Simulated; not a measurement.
With r²SCAN in a plane-wave PAW code, BaTiO3 in the tetragonal phase (P4mm; Ti on 1b, Ba on 1a, O on 1b, O on 2c) relaxes to a = 3.972 Å, c = 4.114 Å. Ba has 12 nearest neighbours from 2.79 Å (cuboctahedral). Against the elements it lies at -3.38 eV/atom, with no fitted shifts.

The Kohn–Sham gap is 2.23 eV (indirect). The valence maximum lies at A and the conduction minimum at Γ. The screened hybrid HSE06 puts the gap at 3.31 eV. Gap from r²SCAN with spin–orbit coupling: 2.23 eV. The electron mass is 0.46, 0.46, 8.8 mₑ (principal values). The hole mass is 0.84, 0.84, 23 mₑ (principal values).

An equation-of-state fit gives a bulk modulus of 111 GPa. Perturbation theory gives ε∞ = 5.69 (xx = yy), 4.98 (zz). Born charges are Ti +6.29, Ba +2.76, O -3.15 to -2.74 e. Without the LO–TO term the highest mode at Γ lies at 552 cm⁻¹. Bader charges are Ti +2.30, Ba +1.58, O -1.31 to -1.26 e.

Measured, for comparison: gap (eV) 3.26 [optical gap; temperature not stated; as given in Jiangang He, Cesare Franchini, Journal of Physics Condensed Matter (2017), arXiv:1706.08159] against 2.23 (2.23 with spin–orbit coupling); HSE06 3.31. The calculation is for a static lattice.

Symmetry was held in the r²SCAN relaxation. At this level the phase is dynamically unstable (imaginary phonons). The run is not spin-polarised. The references are the lowest solids computed at this level, not always the standard phases (solids in place of the gases). Spin–orbit coupling is left out wherever it is not named.

Potentials: the later of the program's two PAW sets.
